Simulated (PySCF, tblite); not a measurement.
# CH2O: changes of charge, part 4 of 4

tblite 0.8.0 and PySCF 2.14.0. Atoms count from 0.

## Step 39: Single point (CH₂O): r2SCAN/ma-def2-TZVP

Geometry: PBE0-D3(BJ)/ma-def2-SVP, that of another charge or spin state.

What the job is given:

```
{"job": {"kind": "sp", "xc": "r2SCAN", "basis": "ma-def2-TZVP", "grid": 3}, "charge": 0, "multiplicity": 1}
C     -0.000088     0.007762    -0.022346
O      1.168226    -0.193223    -0.047751
H     -0.726158    -0.859333     0.013509
H     -0.395764     1.067740    -0.034236
```

Standard output:

```text
coarse grid: 15304 points
cycle   1  E = -114.3788959694  dE =  2.233e-01  |g| = 7.447e-01  |ddm| = 1.378e+00
cycle   2  E = -113.6951166482  dE =  6.838e-01  |g| = 1.933e+00  |ddm| = 2.053e+00
cycle   3  E = -114.4825927899  dE = -7.875e-01  |g| = 9.164e-02  |ddm| = 1.684e+00
cycle   4  E = -114.4839984073  dE = -1.406e-03  |g| = 5.617e-02  |ddm| = 8.554e-02
cycle   5  E = -114.4847328401  dE = -7.344e-04  |g| = 8.595e-03  |ddm| = 3.642e-02
cycle   6  E = -114.4847504722  dE = -1.763e-05  |g| = 6.848e-04  |ddm| = 7.121e-03
cycle   7  E = -114.4847505516  dE = -7.939e-08  |g| = 7.489e-05  |ddm| = 6.034e-04
final grid: 47816 points
cycle   8  E = -114.4850222899  dE =  1.038e-07  |g| = 2.450e-03  |ddm| = 2.985e-03
cycle   9  E = -114.4850166485  dE =  5.641e-06  |g| = 5.974e-03  |ddm| = 4.240e-03
cycle  10  E = -114.4850232383  dE = -6.590e-06  |g| = 3.688e-04  |ddm| = 3.335e-03
cycle  11  E = -114.4850232681  dE = -2.980e-08  |g| = 6.757e-05  |ddm| = 2.154e-04
cycle  12  E = -114.4850232691  dE = -1.066e-09  |g| = 7.862e-06  |ddm| = 6.392e-05
converged SCF energy = -114.4850232691
```

Wall time 4 s (1 thread of Intel Xeon Platinum 8488C, shared host).

## Step 40: Single point (CH2O+ (doublet), C=[O+]): r2SCAN/ma-def2-TZVP

Geometry: PBE0-D3(BJ)/ma-def2-SVP.

What the job is given:

```
{"job": {"kind": "sp", "xc": "r2SCAN", "basis": "ma-def2-TZVP", "grid": 3}, "charge": 1, "multiplicity": 2}
C     -0.000088     0.007762    -0.022346
O      1.168226    -0.193223    -0.047751
H     -0.726158    -0.859333     0.013509
H     -0.395764     1.067740    -0.034236
```

Standard output:

```text
final grid: 47816 points
cycle   1  E = -113.8096804550  dE =  2.127e-01  |g| = 8.684e-01  |ddm| = 5.779e-01
cycle   2  E = -112.2436553764  dE =  1.566e+00  |g| = 1.931e+00  |ddm| = 1.493e+00
cycle   3  E = -114.0813011534  dE = -1.838e+00  |g| = 1.526e-01  |ddm| = 1.276e+00
cycle   4  E = -114.0911329863  dE = -9.832e-03  |g| = 8.488e-02  |ddm| = 1.308e-01
cycle   5  E = -114.0940918410  dE = -2.959e-03  |g| = 2.785e-02  |ddm| = 4.416e-02
cycle   6  E = -114.0944569183  dE = -3.651e-04  |g| = 7.047e-03  |ddm| = 1.524e-02
cycle   7  E = -114.0944905242  dE = -3.361e-05  |g| = 1.309e-03  |ddm| = 6.503e-03
cycle   8  E = -114.0944936453  dE = -3.121e-06  |g| = 5.361e-04  |ddm| = 2.127e-03
cycle   9  E = -114.0944943618  dE = -7.166e-07  |g| = 1.823e-04  |ddm| = 1.359e-03
cycle  10  E = -114.0944944062  dE = -4.435e-08  |g| = 2.401e-05  |ddm| = 3.377e-04
cycle  11  E = -114.0944944070  dE = -8.010e-10  |g| = 3.408e-06  |ddm| = 4.861e-05
converged SCF energy = -114.0944944070
```

Wall time 11 s (1 thread of Intel Xeon Platinum 8488C, shared host).

## Step 41: Single point (CH2O− (doublet)): r2SCAN/ma-def2-TZVP

Geometry: PBE0-D3(BJ)/ma-def2-SVP, that of another charge or spin state.

What the job is given:

```
{"job": {"kind": "sp", "xc": "r2SCAN", "basis": "ma-def2-TZVP", "grid": 3}, "charge": -1, "multiplicity": 2}
C      0.002923     0.002988    -0.011354
O      1.182234    -0.208242    -0.026652
H     -0.748535    -0.824320     0.007310
H     -0.415081     1.039691    -0.014819
```

Standard output:

```text
final grid: 47816 points
cycle   1  E = -114.1003133262  dE =  2.870e-01  |g| = 8.204e-01  |ddm| = 1.961e+01
cycle   2  E = -113.5187146492  dE =  5.816e-01  |g| = 1.499e+00  |ddm| = 1.964e+01
cycle   3  E = -114.3894142955  dE = -8.707e-01  |g| = 3.086e-01  |ddm| = 8.251e-01
cycle   4  E = -114.4491860805  dE = -5.977e-02  |g| = 1.730e-01  |ddm| = 1.318e+00
cycle   5  E = -114.4610105166  dE = -1.182e-02  |g| = 6.759e-02  |ddm| = 1.264e-01
cycle   6  E = -114.4629174893  dE = -1.907e-03  |g| = 2.455e-02  |ddm| = 6.732e-02
cycle   7  E = -114.4632858176  dE = -3.683e-04  |g| = 4.497e-03  |ddm| = 3.858e-02
cycle   8  E = -114.4633040952  dE = -1.828e-05  |g| = 1.203e-03  |ddm| = 1.499e-02
cycle   9  E = -114.4633053953  dE = -1.300e-06  |g| = 3.168e-04  |ddm| = 2.119e-03
cycle  10  E = -114.4633054399  dE = -4.465e-08  |g| = 2.882e-04  |ddm| = 2.109e-03
cycle  11  E = -114.4633054920  dE = -5.207e-08  |g| = 3.445e-05  |ddm| = 9.412e-04
cycle  12  E = -114.4633054929  dE = -9.280e-10  |g| = 1.054e-05  |ddm| = 2.339e-04
converged SCF energy = -114.4633054929
```

It took 9.2 s on 1 thread of Intel Xeon Platinum 8488C, shared host.

## Step 42: Single point (CH₂O): r2SCAN/ma-def2-TZVP

Geometry: PBE0-D3(BJ)/ma-def2-SVP, that of another charge or spin state.

What the job is given:

```
{"job": {"kind": "sp", "xc": "r2SCAN", "basis": "ma-def2-TZVP", "grid": 3}, "charge": 0, "multiplicity": 1}
C     -0.020862     0.011540     0.033138
O      1.219729    -0.204829    -0.199026
H     -0.729547    -0.817251     0.286563
H     -0.414045     1.038935     0.241130
```

Standard output:

```text
coarse grid: 15304 points
cycle   1  E = -114.3516647552  dE =  1.096e-01  |g| = 7.769e-01  |ddm| = 1.339e+00
cycle   2  E = -113.2583192797  dE =  1.093e+00  |g| = 2.301e+00  |ddm| = 2.366e+00
cycle   3  E = -114.4735237214  dE = -1.215e+00  |g| = 7.774e-02  |ddm| = 2.016e+00
cycle   4  E = -114.4742271522  dE = -7.034e-04  |g| = 6.008e-02  |ddm| = 8.181e-02
cycle   5  E = -114.4750738478  dE = -8.467e-04  |g| = 1.300e-02  |ddm| = 3.617e-02
cycle   6  E = -114.4751131505  dE = -3.930e-05  |g| = 1.918e-03  |ddm| = 9.210e-03
cycle   7  E = -114.4751138392  dE = -6.887e-07  |g| = 1.417e-04  |ddm| = 1.316e-03
final grid: 47816 points
cycle   8  E = -114.4753746874  dE =  7.177e-07  |g| = 3.109e-03  |ddm| = 3.043e-03
cycle   9  E = -114.4753599208  dE =  1.477e-05  |g| = 9.175e-03  |ddm| = 5.893e-03
cycle  10  E = -114.4753763036  dE = -1.638e-05  |g| = 5.211e-04  |ddm| = 4.806e-03
cycle  11  E = -114.4753763663  dE = -6.269e-08  |g| = 8.352e-05  |ddm| = 2.886e-04
cycle  12  E = -114.4753763680  dE = -1.631e-09  |g| = 1.092e-05  |ddm| = 7.509e-05
converged SCF energy = -114.4753763680
```

Run time: 2.8 s. Hardware: 1 thread of Intel Xeon Platinum 8488C, shared host.

## Step 43: Single point (CH2O− (doublet), [CH2][O-]): r2SCAN/ma-def2-TZVP

Geometry: PBE0-D3(BJ)/ma-def2-SVP.

What the job is given:

```
{"job": {"kind": "sp", "xc": "r2SCAN", "basis": "ma-def2-TZVP", "grid": 3}, "charge": -1, "multiplicity": 2}
C     -0.020862     0.011540     0.033138
O      1.219729    -0.204829    -0.199026
H     -0.729547    -0.817251     0.286563
H     -0.414045     1.038935     0.241130
```

Standard output:

```text
final grid: 47816 points
cycle   1  E = -114.0698140193  dE =  3.274e-01  |g| = 8.414e-01  |ddm| = 1.327e+01
cycle   2  E = -113.4611359984  dE =  6.087e-01  |g| = 1.559e+00  |ddm| = 1.332e+01
cycle   3  E = -114.3875265175  dE = -9.264e-01  |g| = 3.351e-01  |ddm| = 7.638e-01
cycle   4  E = -114.4484530922  dE = -6.093e-02  |g| = 2.068e-01  |ddm| = 7.734e-01
cycle   5  E = -114.4658652008  dE = -1.741e-02  |g| = 3.770e-02  |ddm| = 2.335e-01
cycle   6  E = -114.4664054737  dE = -5.403e-04  |g| = 2.388e-02  |ddm| = 1.935e-01
cycle   7  E = -114.4667495618  dE = -3.441e-04  |g| = 5.400e-03  |ddm| = 5.393e-02
cycle   8  E = -114.4667845043  dE = -3.494e-05  |g| = 1.196e-03  |ddm| = 5.650e-02
cycle   9  E = -114.4667867218  dE = -2.217e-06  |g| = 5.862e-04  |ddm| = 1.039e-02
cycle  10  E = -114.4667871015  dE = -3.797e-07  |g| = 2.866e-04  |ddm| = 9.722e-03
cycle  11  E = -114.4667872153  dE = -1.138e-07  |g| = 1.284e-04  |ddm| = 4.693e-03
cycle  12  E = -114.4667872760  dE = -6.076e-08  |g| = 4.652e-05  |ddm| = 5.077e-03
cycle  13  E = -114.4667873075  dE = -3.143e-08  |g| = 4.581e-05  |ddm| = 5.016e-03
cycle  14  E = -114.4667873167  dE = -9.254e-09  |g| = 1.615e-05  |ddm| = 2.956e-03
converged SCF energy = -114.4667873167
```

Wall time 6.6 s (1 thread of Intel Xeon Platinum 8488C, shared host).

## Step 44: Changes of charge: r2SCAN/ma-def2-TZVP

This step combines the energies above: geometries from PBE0-D3(BJ)/ma-def2-SVP, zero-point and thermal terms from PBE0-D3(BJ)/ma-def2-SVP.

What the job is given:

```
{"job": {"kind": "rx", "dirs": [1, -1], "geom": {"xc": "PBE0", "basis": "ma-def2-SVP", "d3": "d3bj", "grid": 1}, "hess": 1, "level": {"xc": "r2SCAN", "basis": "ma-def2-TZVP", "grid": 3}}, "charge": 0, "multiplicity": 1}
C      0.002923     0.002988    -0.011354
O      1.182234    -0.208242    -0.026652
H     -0.748535    -0.824320     0.007310
H     -0.415081     1.039691    -0.014819
```

Output (the driver's rows laid out field by field):

```text
ionisation and electron attachment, r2SCAN/ma-def2-TZVP // PBE0-D3(BJ)/ma-def2-SVP

row 1
  change                  oxidation
  charge                  1
  multiplicity            2
  vertical_ev             10.6704
  vertical_s2             0.761
  formula                 CH2O
  smiles                  C=[O+]
  kept                    yes
  pieces                  1
  point_group             C2v
  adiabatic_electronic_ev 10.6584
  adiabatic_ev            10.5836
  free_energy_ev          10.565
  s2                      0.761
  bonds_moved             0 2 1.118 1.132; 0 3 1.118 1.131; 0 1 1.198 1.186
  spin_on                 1 O 0.825; 2 H 0.134; 3 H 0.134; 0 C -0.093
  charge_moved            1 O 0.487; 2 H 0.207; 3 H 0.207; 0 C 0.099
  vertical_back_ev        10.6268
  relaxation_parent_ev    0.0315
  relaxation_ion_ev       0.012
  reorganisation_ev       0.0435

row 2
  change                  reduction
  charge                  -1
  multiplicity            2
  vertical_ev             -0.6225
  vertical_s2             0.752
  formula                 CH2O
  smiles                  [CH2][O-]
  kept                    yes
  pieces                  1
  point_group             Cs
  adiabatic_electronic_ev -0.5278
  adiabatic_ev            -0.4224
  free_energy_ev          -0.3754
  s2                      0.753
  bonds_moved             0 1 1.198 1.281
  spin_on                 0 C 0.647; 1 O 0.374
  charge_moved            0 C -0.526; 1 O -0.359
  vertical_back_ev        -0.2337
  relaxation_parent_ev    0.294
  relaxation_ion_ev       0.0947
  reorganisation_ev       0.3887
```

Run time: 42 s. Hardware: 1 thread of Intel Xeon Platinum 8488C, shared host.

Energy taken up on oxidation, or given off on reduction (eV; adiabatic with zero-point energy):

```tsv
change	product	vertical	adiabatic	free energy	reorganisation	⟨S²⟩
oxidation (multiplicity 2)	C=[O+]	10.67	10.58	10.56	0.04	0.76
reduction (multiplicity 2)	[CH2][O-]	-0.62	-0.42	-0.38	0.39	0.75
```

On oxidation to multiplicity 2 charge changes most on O1 (+0.49 e), H2 (+0.21 e), H3 (+0.21 e); the spin sits on O1 (0.82), H2 (0.13), H3 (0.13); the bond C0–H2 goes from 1.118 to 1.132 Å.

On reduction to multiplicity 2 charge changes most on C0 (-0.53 e), O1 (-0.36 e); the spin sits on C0 (0.65), O1 (0.37); the bond C0–O1 goes from 1.198 to 1.281 Å.

## Step 45: Results

This closing draws on all 4 parts.

| quantity | value |
| --- | --- |
| strongest single infrared mode (GFN2-xTB) | 1806 cm⁻¹, 151 km/mol |
| zero-point energy (GFN2-xTB) | 16.0 kcal/mol |
| point group | C2v |
| rotational constants (main isotopes) | 279.66, 39.12, 34.32 GHz |
| ionisation energy (wB97X-D3(BJ)/ma-def2-TZVP) | vertical 10.91 eV, adiabatic 10.83 eV |
| electron affinity (wB97X-D3(BJ)/ma-def2-TZVP) | vertical -0.91 eV, adiabatic -0.63 eV (unbound: the value hangs on the basis) |
| ionisation energy (BLYP-D3(BJ)/aug-cc-pVTZ) | vertical 10.68 eV, adiabatic 10.60 eV |
| electron affinity (BLYP-D3(BJ)/aug-cc-pVTZ) | vertical -0.31 eV, adiabatic -0.20 eV (unbound: the value hangs on the basis) |
| ionisation energy (r2SCAN/ma-def2-TZVP) | vertical 10.67 eV, adiabatic 10.58 eV |
| electron affinity (r2SCAN/ma-def2-TZVP) | vertical -0.62 eV, adiabatic -0.42 eV (unbound: the value hangs on the basis) |

**Reading.** No mode is imaginary among the 6: a minimum at this level. The strongest single mode, at 1806 cm⁻¹, moves mainly C0 and O1. Unscaled tight-binding wavenumbers are off by several per cent, some by more. Its intensities can rank the bands wrongly. Over 2 steps the energy fell by 0.011 eV; of the close pairs, C0–H3 changed most, 1.103 to 1.118 Å (PBE0/ma-def2-SVP). At wB97X-D3(BJ)/ma-def2-TZVP, relaxation with the zero-point term after oxidation moves the energy taken up from 10.91 eV (vertical) to 10.83 eV (adiabatic, with zero-point energy). At wB97X-D3(BJ)/ma-def2-TZVP, relaxation with the zero-point term after reduction moves the energy given off from -0.91 eV (vertical) to -0.63 eV (adiabatic, with zero-point energy).

A measured vertical value is 10.88 eV (NIST CCCBDB values in ase.data.cccbdb_ip). The calculated vertical value at wB97X-D3(BJ)/ma-def2-TZVP of 10.91 eV is off by +0.03 eV.

Measured adiabatic value: 10.88 eV (NIST CCCBDB values in ase.data.cccbdb_ip); the calculated adiabatic value at wB97X-D3(BJ)/ma-def2-TZVP, 10.83 eV, differs by -0.05 eV.
